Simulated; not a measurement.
# NaO (doublet): PBE, BLYP, r2SCAN, B97M-V, PBE0, B3LYP, wB97M-V, B2PLYP over vertical spin and charge gaps, def2-QZVPP

How well do these functionals follow the top wave-function level for NaO (doublet) over vertical spin and charge gaps?

Program: an electronic-structure code, Gaussian basis. Level of theory: def2-QZVPP, all electrons in the functionals, frozen cores in the correlation of double hybrids and RPA. These are calculated values, not measurements.

The runs, in order: PBE, BLYP, r2SCAN, B97M-V, PBE0, B3LYP, wB97M-V, B2PLYP, at charge 0, doublet; charge 1, singlet; charge 1, triplet.

2 further runs of the same task are left out: 1 that didn't finish, 1 set aside as unsound or not needed.

### 1 The system

The geometry is a PBE0/def2-TZVP stationary point (not a proven minimum).

2 atoms, charge 0, spin multiplicity 2.

Atoms are counted from 1 here; the program's logs count them from 0.

Bond lengths: O1–Na2 2.047 Å.

No dispersion term is added; B97M-V, wB97M-V hold VV10 nonlocal correlation. B3LYP takes the VWN-RPA correlation.

The geometry shown and the zero of energy belong to the point charge 0, doublet. The yardstick, UCCSD(T), and other wave-function levels (R restricted, U unrestricted, valence and pair active spaces) come from earlier runs.

### 2 PBE, charge 0, doublet

Input file in.yaml:

```yaml
crystal:
  periodic: [false, false, false]
  atoms:
    - {symbol: O, position_ang: [0.000000, 0.000000, 0.000000]}
    - {symbol: Na, position_ang: [0.000000, 0.000000, 2.046800]}
basis:
  gaussian: {orbitals: "def2-QZVPP.json"}
magnetization: {spin_polarized: true, initial_magnetization: 1}
hamiltonian: {xc: {name: PBE}}
output: {orbitals: {seedname: orbitals}}
```

On the command line:

```console
$ dft run in.yaml --threads 1 --pin off --events-out ev --progress --plain --max-ram 2393MiB
```

Standard output:

```text
Functional definition: PBE
  name "PBE"
  cite "Perdew, Burke & Ernzerhof, Phys. Rev. Lett. 77, 3865 (1996) doi:10.1103/PhysRevLett.77.3865"
  parent pbe
  parameter kappa = 0.804
  parameter beta = 0.06672455060314922
  exchange = pbe_x(kappa = kappa, mu = beta*pi^2/3)
  correlation = pbe_c(beta = beta)
521 factors; their error is unknown
mean field evaluation 1: about -6451.6740 eV, gradient 3.7e1 eV
mean field evaluation 2: about -6289.4568 eV, gradient 1.0e2 eV
mean field evaluation 4: about -6456.9448 eV, gradient 3.5e0 eV
mean field evaluation 8: about -6456.9793 eV, gradient 1.3e-1 eV
mean field evaluation 16: about -6456.9683 eV, gradient 1.8e-5 eV
mean field evaluation 32: about -6456.7864 eV, gradient 4.9e0 eV
mean field evaluation 64: about -6456.9103 eV, gradient 1.4e0 eV
mean field -6456.96828488 eV, -237.2892077792 hartree, gradient 1.8e-5 eV, S^2 0.760140; 11 other end points of the search recorded, 0 dependent functions left out
reference -6456.96834815 eV, -237.2892101042 hartree; 10, 9 occupied and 105, 106 virtual orbitals, 521 factors
Total energy: -6456.96834815 eV, -237.2892101042 hartree
```

It took 11 s on 1 thread of Arm Neoverse V1, shared host.

From the report: ⟨S²⟩ of the determinant 0.760 (pure doublet: 0.75).

### 3 PBE, charge 1, singlet

in.yaml, as its differences from that of step 2:

```diff
@@ -7,3 +7,3 @@
   gaussian: {orbitals: "def2-QZVPP.json"}
-magnetization: {spin_polarized: true, initial_magnetization: 1}
+total_charge: 1
 hamiltonian: {xc: {name: PBE}}
```

Same command.

Standard output:

```text
Functional definition: PBE
  name "PBE"
  cite "Perdew, Burke & Ernzerhof, Phys. Rev. Lett. 77, 3865 (1996) doi:10.1103/PhysRevLett.77.3865"
  parent pbe
  parameter kappa = 0.804
  parameter beta = 0.06672455060314922
  exchange = pbe_x(kappa = kappa, mu = beta*pi^2/3)
  correlation = pbe_c(beta = beta)
521 factors; their error is unknown
mean field evaluation 1: about -6438.7398 eV, gradient 6.7e1 eV
mean field evaluation 2: about -6428.0890 eV, gradient 9.3e1 eV
mean field evaluation 4: about -6445.6200 eV, gradient 1.4e1 eV
mean field evaluation 8: about -6445.6484 eV, gradient 1.3e1 eV
mean field evaluation 16: about -6445.8240 eV, gradient 3.9e-6 eV
mean field evaluation 32: about -6445.8240 eV, gradient 6.5e-5 eV
mean field evaluation 64: about -6445.3793 eV, gradient 1.3e1 eV
mean field -6445.82403615 eV, -236.8796641920 hartree, gradient 3.8e-6 eV, S^2 0.000000; 7 other end points of the search recorded, 0 dependent functions left out
reference -6445.82406116 eV, -236.8796651113 hartree; 9, 9 occupied and 106, 106 virtual orbitals, 521 factors
Total energy: -6445.82406116 eV, -236.8796651113 hartree
```

Wall time 4.7 s (1 thread of Arm Neoverse V1, shared host).

From charge 0, doublet: +257.0 kcal/mol.

### 4 PBE, charge 1, triplet

in.yaml, as its differences from that of step 3:

```diff
@@ -8,2 +8,3 @@
 total_charge: 1
+magnetization: {spin_polarized: true, initial_magnetization: 2}
 hamiltonian: {xc: {name: PBE}}
```

Launched as before.

Standard output:

```text
Functional definition: PBE
  name "PBE"
  cite "Perdew, Burke & Ernzerhof, Phys. Rev. Lett. 77, 3865 (1996) doi:10.1103/PhysRevLett.77.3865"
  parent pbe
  parameter kappa = 0.804
  parameter beta = 0.06672455060314922
  exchange = pbe_x(kappa = kappa, mu = beta*pi^2/3)
  correlation = pbe_c(beta = beta)
521 factors; their error is unknown
mean field evaluation 1: about -6441.9955 eV, gradient 4.7e1 eV
mean field evaluation 2: about -6431.3483 eV, gradient 6.4e1 eV
mean field evaluation 4: about -6448.7431 eV, gradient 5.3e-1 eV
mean field evaluation 8: about -6448.7326 eV, gradient 4.1e-3 eV
mean field evaluation 16: about -6448.7326 eV, gradient 3.3e-6 eV
mean field evaluation 32: about -6448.6656 eV, gradient 9.3e-1 eV
mean field -6448.73261854 eV, -236.9865526234 hartree, gradient 3.2e-6 eV, S^2 2.003049; 4 other end points of the search recorded, 0 dependent functions left out
reference -6448.73264286 eV, -236.9865535171 hartree; 10, 8 occupied and 105, 107 virtual orbitals, 521 factors
Total energy: -6448.73264286 eV, -236.9865535171 hartree
```

Run time: 6.5 s. Hardware: 1 thread of Arm Neoverse V1, shared host.

From the report: ⟨S²⟩ of the determinant 2.003 (pure triplet: 2.00).

From charge 0, doublet: +189.9 kcal/mol.

### 5 BLYP, charge 0, doublet

Input file in.yaml:

```yaml
crystal:
  periodic: [false, false, false]
  atoms:
    - {symbol: O, position_ang: [0.000000, 0.000000, 0.000000]}
    - {symbol: Na, position_ang: [0.000000, 0.000000, 2.046800]}
basis:
  gaussian: {orbitals: "def2-QZVPP.json"}
magnetization: {spin_polarized: true, initial_magnetization: 1}
hamiltonian: {xc: {name: BLYP}}
```

Same command.

Standard output (excerpt; [...] marks lines left out):

```text
Functional definition: BLYP
  name "BLYP"
  cite "Becke, Phys. Rev. A 38, 3098 (1988) doi:10.1103/PhysRevA.38.3098"
  cite "Lee, Yang & Parr, Phys. Rev. B 37, 785 (1988) doi:10.1103/PhysRevB.37.785"
[...]
521 factors; their error is unknown
[...]
mean field -6462.26516996 eV, -237.4838647155 hartree, gradient 6.2e-6 eV, S^2 0.759566; 10 other end points of the search recorded, 0 dependent functions left out
reference -6462.26547615 eV, -237.4838759677 hartree; 10, 9 occupied and 105, 106 virtual orbitals, 521 factors
Total energy: -6462.26547615 eV, -237.4838759677 hartree
```

Wall time 12 s (1 thread of Arm Neoverse V1, shared host).

From the report: ⟨S²⟩ of the determinant 0.760 (pure doublet: 0.75).

### 6 BLYP, charge 1, singlet

in.yaml, as its differences from that of step 5:

```diff
@@ -7,3 +7,3 @@
   gaussian: {orbitals: "def2-QZVPP.json"}
-magnetization: {spin_polarized: true, initial_magnetization: 1}
+total_charge: 1
 hamiltonian: {xc: {name: BLYP}}
```

Launched as before.

Standard output:

```text
Functional definition: BLYP
  name "BLYP"
  cite "Becke, Phys. Rev. A 38, 3098 (1988) doi:10.1103/PhysRevA.38.3098"
  cite "Lee, Yang & Parr, Phys. Rev. B 37, 785 (1988) doi:10.1103/PhysRevB.37.785"
  parameter beta = 0.0042
  parameter a = 0.04918
  parameter b = 0.132
  parameter c = 0.2533
  parameter d = 0.349
  exchange = b88_x(beta = beta)
  correlation = lyp_c(a = a, b = b, c = c, d = d)
521 factors; their error is unknown
mean field evaluation 1: about -6443.8089 eV, gradient 6.9e1 eV
mean field evaluation 2: about -6427.9551 eV, gradient 1.0e2 eV
mean field evaluation 4: about -6451.1034 eV, gradient 1.2e1 eV
mean field evaluation 8: about -6451.1743 eV, gradient 9.6e0 eV
mean field evaluation 16: about -6451.2746 eV, gradient 7.4e-6 eV
mean field evaluation 32: about -6450.7482 eV, gradient 2.7e0 eV
mean field -6451.27457272 eV, -237.0799677167 hartree, gradient 7.3e-6 eV, S^2 0.000000; 7 other end points of the search recorded, 0 dependent functions left out
reference -6451.27478547 eV, -237.0799755349 hartree; 9, 9 occupied and 106, 106 virtual orbitals, 521 factors
Total energy: -6451.27478547 eV, -237.0799755349 hartree
```

Run time: 4.5 s. Hardware: 1 thread of Arm Neoverse V1, shared host.

From charge 0, doublet: +253.5 kcal/mol.

### 7 BLYP, charge 1, triplet

in.yaml, as its differences from that of step 6:

```diff
@@ -8,2 +8,3 @@
 total_charge: 1
+magnetization: {spin_polarized: true, initial_magnetization: 2}
 hamiltonian: {xc: {name: BLYP}}
```

The command is unchanged.

Standard output:

```text
Functional definition: BLYP
  name "BLYP"
  cite "Becke, Phys. Rev. A 38, 3098 (1988) doi:10.1103/PhysRevA.38.3098"
  cite "Lee, Yang & Parr, Phys. Rev. B 37, 785 (1988) doi:10.1103/PhysRevB.37.785"
  parameter beta = 0.0042
  parameter a = 0.04918
  parameter b = 0.132
  parameter c = 0.2533
  parameter d = 0.349
  exchange = b88_x(beta = beta)
  correlation = lyp_c(a = a, b = b, c = c, d = d)
521 factors; their error is unknown
mean field evaluation 1: about -6446.8772 eV, gradient 4.8e1 eV
mean field evaluation 2: about -6431.5962 eV, gradient 7.1e1 eV
mean field evaluation 4: about -6453.9948 eV, gradient 5.8e-1 eV
mean field evaluation 8: about -6453.9835 eV, gradient 4.7e-3 eV
mean field evaluation 16: about -6453.9835 eV, gradient 1.5e-5 eV
mean field evaluation 32: about -6453.9765 eV, gradient 1.2e0 eV
mean field -6453.98352381 eV, -237.1795198330 hartree, gradient 1.5e-5 eV, S^2 2.003138; 4 other end points of the search recorded, 0 dependent functions left out
reference -6453.98373150 eV, -237.1795274655 hartree; 10, 8 occupied and 105, 107 virtual orbitals, 521 factors
Total energy: -6453.98373150 eV, -237.1795274655 hartree
```

Wall time 8.5 s (1 thread of Arm Neoverse V1, shared host).

From the report: ⟨S²⟩ of the determinant 2.003 (pure triplet: 2.00).

From charge 0, doublet: +191.0 kcal/mol.

### 8 r2SCAN, charge 0, doublet

Input file in.yaml:

```yaml
crystal:
  periodic: [false, false, false]
  atoms:
    - {symbol: O, position_ang: [0.000000, 0.000000, 0.000000]}
    - {symbol: Na, position_ang: [0.000000, 0.000000, 2.046800]}
basis:
  gaussian: {orbitals: "def2-QZVPP.json"}
magnetization: {spin_polarized: true, initial_magnetization: 1}
hamiltonian: {xc: {name: r2SCAN}}
```

Launched as before.

Standard output:

```text
Functional definition: r2SCAN
  name "r2SCAN"
  cite "Furness, Kaplan, Ning, Perdew & Sun, J. Phys. Chem. Lett. 11, 8208 (2020) doi:10.1021/acs.jpclett.0c02405"
  cite "Furness, Kaplan, Ning, Perdew & Sun, J. Phys. Chem. Lett. 11, 9248 (2020) doi:10.1021/acs.jpclett.0c03077"
  parent r2scan
  parameter k0 = 0.174
  parameter k1 = 0.065
  parameter a1 = 4.9479
  exchange = r2scan_x(k0 = k0, k1 = k1, a1 = a1)
  correlation = r2scan_c
521 factors; their error is unknown
mean field evaluation 1: about -6455.8656 eV, gradient 3.4e1 eV
mean field evaluation 2: about -6309.2044 eV, gradient 1.1e2 eV
mean field evaluation 4: about -6460.4238 eV, gradient 3.4e0 eV
mean field evaluation 8: about -6460.4509 eV, gradient 1.3e-1 eV
mean field evaluation 16: about -6460.4509 eV, gradient 1.2e-5 eV
mean field evaluation 32: about -6460.4509 eV, gradient 1.7e-6 eV
mean field -6460.45087172 eV, -237.4171904847 hartree, gradient 1.3e-6 eV, S^2 0.758821; 3 other end points of the search recorded, 0 dependent functions left out
reference -6460.45091246 eV, -237.4171919820 hartree; 10, 9 occupied and 105, 106 virtual orbitals, 521 factors
Total energy: -6460.45091246 eV, -237.4171919820 hartree
```

Run time: 12 s. Hardware: 1 thread of Arm Neoverse V1, shared host.

From the report: ⟨S²⟩ of the determinant 0.759 (pure doublet: 0.75).

### 9 r2SCAN, charge 1, singlet

in.yaml, as its differences from that of step 8:

```diff
@@ -7,3 +7,3 @@
   gaussian: {orbitals: "def2-QZVPP.json"}
-magnetization: {spin_polarized: true, initial_magnetization: 1}
+total_charge: 1
 hamiltonian: {xc: {name: r2SCAN}}
```

Same command.

Standard output:

```text
Functional definition: r2SCAN
  name "r2SCAN"
  cite "Furness, Kaplan, Ning, Perdew & Sun, J. Phys. Chem. Lett. 11, 8208 (2020) doi:10.1021/acs.jpclett.0c02405"
  cite "Furness, Kaplan, Ning, Perdew & Sun, J. Phys. Chem. Lett. 11, 9248 (2020) doi:10.1021/acs.jpclett.0c03077"
  parent r2scan
  parameter k0 = 0.174
  parameter k1 = 0.065
  parameter a1 = 4.9479
  exchange = r2scan_x(k0 = k0, k1 = k1, a1 = a1)
  correlation = r2scan_c
521 factors; their error is unknown
mean field evaluation 1: about -6443.7009 eV, gradient 6.0e1 eV
mean field evaluation 2: about -6441.7454 eV, gradient 6.6e1 eV
mean field evaluation 4: about -6449.2498 eV, gradient 1.1e1 eV
mean field evaluation 8: about -6449.2817 eV, gradient 9.1e0 eV
mean field evaluation 16: about -6449.3382 eV, gradient 1.3e-5 eV
mean field evaluation 32: about -6448.8266 eV, gradient 2.9e0 eV
mean field -6449.33816635 eV, -237.0088060949 hartree, gradient 1.3e-5 eV, S^2 0.000000; 8 other end points of the search recorded, 0 dependent functions left out
reference -6449.33817321 eV, -237.0088063469 hartree; 9, 9 occupied and 106, 106 virtual orbitals, 521 factors
Total energy: -6449.33817321 eV, -237.0088063469 hartree
```

Run time: 8.5 s. Hardware: 1 thread of Arm Neoverse V1, shared host.

From charge 0, doublet: +256.3 kcal/mol.

### 10 r2SCAN, charge 1, triplet

in.yaml, as its differences from that of step 9:

```diff
@@ -8,2 +8,3 @@
 total_charge: 1
+magnetization: {spin_polarized: true, initial_magnetization: 2}
 hamiltonian: {xc: {name: r2SCAN}}
```

Same command.

Standard output:

```text
Functional definition: r2SCAN
  name "r2SCAN"
  cite "Furness, Kaplan, Ning, Perdew & Sun, J. Phys. Chem. Lett. 11, 8208 (2020) doi:10.1021/acs.jpclett.0c02405"
  cite "Furness, Kaplan, Ning, Perdew & Sun, J. Phys. Chem. Lett. 11, 9248 (2020) doi:10.1021/acs.jpclett.0c03077"
  parent r2scan
  parameter k0 = 0.174
  parameter k1 = 0.065
  parameter a1 = 4.9479
  exchange = r2scan_x(k0 = k0, k1 = k1, a1 = a1)
  correlation = r2scan_c
521 factors; their error is unknown
mean field evaluation 1: about -6447.0712 eV, gradient 4.2e1 eV
mean field evaluation 2: about -6446.4685 eV, gradient 4.2e1 eV
mean field evaluation 4: about -6452.5289 eV, gradient 4.2e-1 eV
mean field evaluation 8: about -6452.5201 eV, gradient 1.1e-1 eV
mean field evaluation 16: about -6452.5201 eV, gradient 3.3e-5 eV
mean field -6452.52009113 eV, -237.1257396738 hartree, gradient 5.6e-6 eV, S^2 2.005227; 1 other end points of the search recorded, 0 dependent functions left out
reference -6452.52009891 eV, -237.1257399597 hartree; 10, 8 occupied and 105, 107 virtual orbitals, 521 factors
Total energy: -6452.52009891 eV, -237.1257399597 hartree
```

It took 9 s on 1 thread of Arm Neoverse V1, shared host.

From the report: ⟨S²⟩ of the determinant 2.005 (pure triplet: 2.00).

From charge 0, doublet: +182.9 kcal/mol.

### 11 B97M-V, charge 0, doublet

Input file in.yaml:

```yaml
crystal:
  periodic: [false, false, false]
  atoms:
    - {symbol: O, position_ang: [0.000000, 0.000000, 0.000000]}
    - {symbol: Na, position_ang: [0.000000, 0.000000, 2.046800]}
basis:
  gaussian: {orbitals: "def2-QZVPP.json"}
magnetization: {spin_polarized: true, initial_magnetization: 1}
hamiltonian: {xc: {name: B97M-V}}
```

Launched as before.

Standard output (excerpt; [...] marks lines left out):

```text
Functional definition: B97M-V
  name "B97M-V"
  cite "Mardirossian & Head-Gordon, J. Chem. Phys. 142, 074111 (2015) doi:10.1063/1.4907719"
  cite "Becke, J. Chem. Phys. 107, 8554 (1997) doi:10.1063/1.475007"
  cite "Vydrov & Van Voorhis, J. Chem. Phys. 133, 244103 (2010) doi:10.1063/1.3521275"
  # Of w^i u^j: cxij and so on, Table III.
[...]
  gx(w, u) = cx00 + cx01*u + cx02*u^2 + (cx10 + cx11*u)*w
  gss(w, u) = css00 + css02*u^2 + css10*w + (css32*w^3 + css42*w^4)*u^2
  gos(w, u) = cos00 + cos01*u + cos03*u^3 + cos10*w + cos32*w^3*u^2
[...]
      + integral(e_c_pw_mod_opposite_spin*gos(b97_w_opposite, b97_u_opposite)) + vv10(b, c)
521 factors; their error is unknown
[...]
mean field -6460.49874158 eV, -237.4189496697 hartree, gradient 1.9e-5 eV, S^2 0.763207; 4 other end points of the search recorded, 0 dependent functions left out
reference -6460.49883497 eV, -237.4189531017 hartree; 10, 9 occupied and 105, 106 virtual orbitals, 521 factors
Total energy: -6460.49883497 eV, -237.4189531017 hartree
```

It took 25 s on 1 thread of Arm Neoverse V1, shared host; peak memory 0.28 GiB.

From the report: ⟨S²⟩ of the determinant 0.763 (pure doublet: 0.75).

### 12 B97M-V, charge 1, singlet

in.yaml, as its differences from that of step 11:

```diff
@@ -7,3 +7,3 @@
   gaussian: {orbitals: "def2-QZVPP.json"}
-magnetization: {spin_polarized: true, initial_magnetization: 1}
+total_charge: 1
 hamiltonian: {xc: {name: B97M-V}}
```

Same command.

Standard output (excerpt; [...] marks lines left out):

```text
Functional definition: B97M-V
  name "B97M-V"
  cite "Mardirossian & Head-Gordon, J. Chem. Phys. 142, 074111 (2015) doi:10.1063/1.4907719"
  cite "Becke, J. Chem. Phys. 107, 8554 (1997) doi:10.1063/1.475007"
  cite "Vydrov & Van Voorhis, J. Chem. Phys. 133, 244103 (2010) doi:10.1063/1.3521275"
  # Of w^i u^j: cxij and so on, Table III.
[...]
  gx(w, u) = cx00 + cx01*u + cx02*u^2 + (cx10 + cx11*u)*w
  gss(w, u) = css00 + css02*u^2 + css10*w + (css32*w^3 + css42*w^4)*u^2
  gos(w, u) = cos00 + cos01*u + cos03*u^3 + cos10*w + cos32*w^3*u^2
[...]
      + integral(e_c_pw_mod_opposite_spin*gos(b97_w_opposite, b97_u_opposite)) + vv10(b, c)
521 factors; their error is unknown
[...]
mean field -6449.80064464 eV, -237.0258018585 hartree, gradient 1.6e-5 eV, S^2 0.000000; 7 other end points of the search recorded, 0 dependent functions left out
reference -6449.80067837 eV, -237.0258030983 hartree; 9, 9 occupied and 106, 106 virtual orbitals, 521 factors
Total energy: -6449.80067837 eV, -237.0258030983 hartree
```

It took 15 s on 1 thread of Arm Neoverse V1, shared host.

From charge 0, doublet: +246.7 kcal/mol.

### 13 B97M-V, charge 1, triplet

in.yaml, as its differences from that of step 12:

```diff
@@ -8,2 +8,3 @@
 total_charge: 1
+magnetization: {spin_polarized: true, initial_magnetization: 2}
 hamiltonian: {xc: {name: B97M-V}}
```

Same command.

Standard output (excerpt; [...] marks lines left out):

```text
Functional definition: B97M-V
  name "B97M-V"
  cite "Mardirossian & Head-Gordon, J. Chem. Phys. 142, 074111 (2015) doi:10.1063/1.4907719"
  cite "Becke, J. Chem. Phys. 107, 8554 (1997) doi:10.1063/1.475007"
  cite "Vydrov & Van Voorhis, J. Chem. Phys. 133, 244103 (2010) doi:10.1063/1.3521275"
  # Of w^i u^j: cxij and so on, Table III.
[...]
  gx(w, u) = cx00 + cx01*u + cx02*u^2 + (cx10 + cx11*u)*w
  gss(w, u) = css00 + css02*u^2 + css10*w + (css32*w^3 + css42*w^4)*u^2
  gos(w, u) = cos00 + cos01*u + cos03*u^3 + cos10*w + cos32*w^3*u^2
[...]
      + integral(e_c_pw_mod_opposite_spin*gos(b97_w_opposite, b97_u_opposite)) + vv10(b, c)
521 factors; their error is unknown
[...]
mean field -6452.59310251 eV, -237.1284227927 hartree, gradient 1.3e-6 eV, S^2 2.006313; 1 other end points of the search recorded, 0 dependent functions left out
reference -6452.59313644 eV, -237.1284240393 hartree; 10, 8 occupied and 105, 107 virtual orbitals, 521 factors
Total energy: -6452.59313644 eV, -237.1284240393 hartree
```

Run time: 18 s. Hardware: 1 thread of Arm Neoverse V1, shared host; peak memory 0.28 GiB.

From the report: ⟨S²⟩ of the determinant 2.006 (pure triplet: 2.00).

From charge 0, doublet: +182.3 kcal/mol.

### 14 PBE0, charge 0, doublet

Input file in.yaml:

```yaml
crystal:
  periodic: [false, false, false]
  atoms:
    - {symbol: O, position_ang: [0.000000, 0.000000, 0.000000]}
    - {symbol: Na, position_ang: [0.000000, 0.000000, 2.046800]}
basis:
  gaussian: {orbitals: "def2-QZVPP.json"}
magnetization: {spin_polarized: true, initial_magnetization: 1}
hamiltonian: {xc: {name: PBE0}}
output: {orbitals: {seedname: orbitals}}
```

Same command.

Standard output:

```text
Functional definition: PBE0
  name "PBE0"
  cite "Adamo & Barone, J. Chem. Phys. 110, 6158 (1999) doi:10.1063/1.478522"
  cite "Perdew, Burke & Ernzerhof, Phys. Rev. Lett. 77, 3865 (1996) doi:10.1103/PhysRevLett.77.3865"
  parent pbe
  parameter a = 0.25
  parameter kappa = 0.804
  parameter beta = 0.06672455060314922
  exchange = (1 - a)*pbe_x(kappa = kappa, mu = beta*pi^2/3) + a*exact_x
  correlation = pbe_c(beta = beta)
521 factors; their error is unknown
mean field evaluation 1: about -6453.3440 eV, gradient 3.1e1 eV
mean field evaluation 2: about -6369.7781 eV, gradient 1.1e2 eV
mean field evaluation 4: about -6457.2263 eV, gradient 1.5e0 eV
mean field evaluation 8: about -6457.2627 eV, gradient 7.7e-2 eV
mean field evaluation 16: about -6457.2628 eV, gradient 4.1e-5 eV
mean field -6457.26276125 eV, -237.3000295861 hartree, gradient 1.4e-5 eV, S^2 0.757338; 1 other end points of the search recorded, 0 dependent functions left out
reference -6457.26281199 eV, -237.3000314508 hartree; 10, 9 occupied and 105, 106 virtual orbitals, 521 factors
Total energy: -6457.26281199 eV, -237.3000314508 hartree
```

Wall time 6 s (1 thread of Arm Neoverse V1, shared host).

From the report: ⟨S²⟩ of the determinant 0.757 (pure doublet: 0.75).

(Continued in part 2 of 2.)
